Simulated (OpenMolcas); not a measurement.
**A workflow on quartet CH**

We compute a single-point energy (ROHF/6-31G**), then the energy (FCI/6-31G**) of quartet CH. 

Program for the calculation: OpenMolcas 26.06.

**What is known from experiment.**

**Q: What was measured, and how?**

A: Both sources treat gas-phase CH. One fits rovibronic lines from laboratory and stellar spectra together [1]. The other records the C²Σ⁺–X²Π bands by pulsed cavity ring-down spectroscopy in a supersonic acetylene/argon slit-jet plasma, and fits them jointly with earlier lines [2]. Uncertainties on the fitted constants are one standard deviation. Values are for ¹²CH unless ¹³CH is named.

**Q: How long is the bond?**

A: In the X²Π ground state the equilibrium length is 1.1198 Å [1]. It is 1.1037 Å in A²Δ and 1.1637 Å in B²Σ⁻ [1]; the last appears to rest on two fitted levels, v = 0 and 1.

For C²Σ⁺ the sources disagree: 1.12777 Å [1] against 1.115798 ± 0.000017 Å [2]. The second is consistent with the equilibrium rotational constant of 14.5634 ± 0.0004 cm⁻¹ [2]. The first is the length that follows from the v = 0 constant, so it appears to be an r₀ value listed as r_e, and the shorter length is the one to compare with a computed minimum.

**Q: What are the rotational constants of the individual levels?**

A: For v = 0 they are 14.19225 ± 0.00006 cm⁻¹ in X²Π, 14.57906 ± 0.00006 cm⁻¹ in A²Δ and 12.6403 ± 0.0002 cm⁻¹ in B²Σ⁻ [1]. Ground-state ¹³CH has 14.1084 ± 0.0001 cm⁻¹ [1].

For C²Σ⁺, v = 0, the two fits give 14.25572 ± 0.00009 cm⁻¹ [1] and 14.25556 ± 0.00004 cm⁻¹ [2], the latter from a larger set of lines. The constant falls to 13.5144 ± 0.0003 cm⁻¹ in v = 1 and 12.6058 ± 0.0004 cm⁻¹ in v = 2 [2].

**Q: What are the vibrational frequencies?**

A: The ground-state fundamental lies at 2732.979 ± 0.001 cm⁻¹, and at 2725.167 ± 0.002 cm⁻¹ in ¹³CH [1]. The harmonic frequency of the ground state is 2860.92 cm⁻¹ [1]. Anharmonicity thus lowers the fundamental by 128 cm⁻¹, and a harmonic calculation is to be set against the higher figure.

The harmonic frequency is 2923.38 cm⁻¹ in A²Δ [1]. In C²Σ⁺ it is 2853.17 cm⁻¹ [1] or 2853.42 ± 0.03 cm⁻¹ [2].

**Q: What are the electronic and dissociation energies?**

A: Measured between potential minima, A²Δ lies 23148.74 cm⁻¹ above the ground state [1]. C²Σ⁺ lies 31809.64 cm⁻¹ [1] or 31809.54 ± 0.01 cm⁻¹ [2] above it. The C–X origin between the v = 0 levels is at 31791.6484 ± 0.0006 cm⁻¹ [2].

The spin-orbit constant for v = 0 is 28.143 ± 0.008 cm⁻¹ in ground-state ¹³CH and −1.102 ± 0.001 cm⁻¹ in A²Δ of ¹²CH [1].

The ground-state well depth D_e is 29374 ± 10 cm⁻¹, quoted from earlier work [1]. The dissociation energy from the lowest level, D₀, is given as 27960 ± 10 cm⁻¹ [1]. The two differ by the zero-point energy and do not appear to be independent determinations.

Sources

[1] "CH in stellar atmospheres: an extensive linelist" (2014, arXiv:1410.4005)
[2] "Cavity Ring-down UV spectroscopy of the C$^2\Sigma^+$-X$^2\Pi$ electronic transition of CH" (2019, arXiv:1905.00251)

The runs below aren't set against these values.

### 1 The structure to begin with

CH: 2 atoms, total charge 0, spin state quartet. SMILES of the parent species: `[CH]`. The coordinates come from a PBE0-D4/def2-TZVP relaxation. That shape belongs to the parent species and isn't relaxed for this state.

Bond lengths: C1–H2 1.122 Å.

### 2 The energy at ROHF/6-31G(d,p) (spherical functions) (run 1)

Contents of mol.xyz:

```xyz
2

C      0.000000     0.000000    -0.004060
H      0.000000     0.000000     1.118400
```

Contents of step1.inp:

```
* CH Hartree-Fock

&gateway
 baslib
 $CurrDir
 coord
 mol.xyz
 basis
 6-31Gss
 group
 NoSym

&seward

&scf
 uhf
 spin
 4
 prorbitals
 1 1

&rasscf
 fileorb
 $Project.UnaOrb
 spin
 4
 nactel
 3 0 0
 inactive
 2
 ras2
 3
 outorbitals
 Canonical
 orblisting
 Nothing
```

The basis set 6-31G** is read from a file made from the Basis Set Exchange's data (not shown).

On the command line:

```console
export MOLCAS_MEM=1860
pymolcas step1.inp > step1.log
```

What it wrote:

```text
--- Start Module: gateway ---
[...]
--- Stop Module: gateway /rc=_RC_ALL_IS_WELL_ ---
[...]
      Basis functions           19
[...]
--- Start Module: scf ---
[...]
       Convergence after  13 Iterations
[...]
::    Total SCF energy                                -38.2766040898
[...]
      Total spin, S                                     1.5009663410
[...]
--- Stop Module: scf /rc=_RC_ALL_IS_WELL_ ---
--- Start Module: rasscf ---
[...]
      Number of active orbitals                  3
[...]
      Spin quantum number                      1.5
[...]
      Active orbitals                            3
[...]
      Number of CSFs                             1
[...]
      Number of root(s) required                 1
[...]
      Convergence after  6 iterations
[...]
      printout of CI-coefficients larger than  0.05 for root  1
      energy=     -38.274918
      conf/sym  111     Coeff  Weight
             1  uuu   1.00000 1.00000
      Natural orbitals and occupation numbers for root  1
      sym 1:   1.000000   1.000000   1.000000
      ************************************************************************************************************************
      *                                                    Final results                                                     *
[...]
::    RASSCF root number  1 Total energy:    -38.27491820
[...]
      Total electronic charge=    7.000000
      Total            charge=   -0.000000
[...]
      Dipole Moment (debye):
      Origin of the operator (angstrom)=    0.0000    0.0000    0.0829
                   X=  1.5583E-16               Y=  1.3096E-16               Z=  5.6188E-01           Total=  5.6188E-01
      Quadrupole Moment (debye*angstrom):
[...]
--- Stop Module: rasscf /rc=_RC_ALL_IS_WELL_ ---
[...]
```

It took 1.4 s on 1 thread of Intel Xeon 6975P-C (Granite Rapids), shared host; peak memory 0.37 GiB.

### 3 A single-point energy at FCI/6-31G(d,p) (spherical functions) (run 2)

mol.xyz is that of step 2.

Contents of step2.inp:

```
&GATEWAY
BasLib
$CurrDir
Coord
mol.xyz
Basis
6-31Gss
Group
NoSym
&SEWARD
&RASSCF
FileOrb
$CurrDir/step1.RasOrb
Spin
4
Nactel
5 0 0
Inactive
1
Ras2
18
CIRoot
3 3 1
OrbListing
Nothing
CIOnly
```

The basis set 6-31G** is read from a file made from the Basis Set Exchange's data (not shown).

On the command line:

```console
export MOLCAS_MEM=1860
pymolcas step2.inp > step2.log
```

What it wrote:

```text
--- Start Module: gateway ---
[...]
--- Stop Module: gateway /rc=_RC_ALL_IS_WELL_ ---
--- Start Module: seward ---
[...]
      Basis functions           19
--- Stop Module: seward /rc=_RC_ALL_IS_WELL_ ---
--- Start Module: rasscf ---
[...]
      Number of active orbitals                 18
[...]
      Spin quantum number                      1.5
[...]
      Active orbitals                           18
[...]
      Number of CSFs                         46512
[...]
      Number of root(s) required                 3
[...]
      printout of CI-coefficients larger than  0.05 for root  1
      energy=     -38.352892
      conf/sym  111111111111111111     Coeff  Weight
             1  2uuu00000000000000  -0.98141 0.96317
[...]
      Natural orbitals and occupation numbers for root  1
      sym 1:   1.962383   0.995214   0.992791   0.992791   0.022161   0.003799   0.005733   0.005733   0.005826   0.001027
               0.003165   0.003165   0.002471   0.002471   0.000531   0.000336   0.000336   0.000065
      Natural orbitals and occupation numbers for root  2
      sym 1:   1.921759   0.995695   0.085109   0.993364   0.966636   0.004950   0.001015   0.005453   0.007385   0.006504
               0.003862   0.002247   0.002349   0.001875   0.000903   0.000298   0.000375   0.000223
      Natural orbitals and occupation numbers for root  3
      sym 1:   1.921759   0.995695   0.993364   0.085109   0.966636   0.004950   0.005453   0.001015   0.007385   0.006504
               0.002247   0.003862   0.002349   0.001875   0.000903   0.000375   0.000298   0.000223
[...]
::    RASSCF root number  1 Total energy:    -38.35289189
::    RASSCF root number  2 Total energy:    -38.04592005
::    RASSCF root number  3 Total energy:    -38.04592005
[...]
      Total electronic charge=    7.000000
      Total            charge=   -0.000000
[...]
      Dipole Moment (debye):
      Origin of the operator (angstrom)=    0.0000    0.0000    0.0829
                   X= -3.9331E-14               Y=  5.6180E-14               Z= -2.8194E+00           Total=  2.8194E+00
      Quadrupole Moment (debye*angstrom):
[...]
--- Stop Module: rasscf /rc=_RC_ALL_IS_WELL_ ---
[...]
```

Run time: 3 s. Hardware: 1 thread of Intel Xeon 6975P-C (Granite Rapids), shared host; peak memory 0.37 GiB.

The roots found:

| excited state | energy (eV) |
| --- | --- |
| 1 | 8.353 |
| 2 | 8.353 |

### 4 Results

| quantity | value |
| --- | --- |
| run 1, ROHF/6-31G**: total energy | -38.27492 Eh |
| run 1, ROHF/6-31G**: dipole moment | 0.56 D |
| run 2, FCI/6-31G**: total energy | -38.35289 Eh |
| run 2, FCI/6-31G**: lowest excitation energy within this active space | 8.35 eV |

The basis has no diffuse functions, so Rydberg states are missing or pushed up, and the true lowest state may lie lower.
